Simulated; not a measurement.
Question: Cu (fcc (Cu type), Fm-3m) is relaxed with LDA (plane waves, PAW). What lattice parameters of the conventional cell result?

Answer: a = 3.518 Å.

Measured, for comparison: a (Å) 3.595 [static lattice; 0 K; as given in Gábor I. Csonka, John P. Perdew, Adrienn Ruzsinszky et al., Physical Review B (2009), arXiv:0903.4037] against 3.518. The calculation is for a static lattice.

The cell was relaxed with LDA under the symmetry of its start. No spin polarisation was allowed.

Potentials: the earlier of the program's two PAW sets. The files were generated under PBE; for other functionals the program regenerates the frozen cores, and for LDA and PBEsol the local potential too.
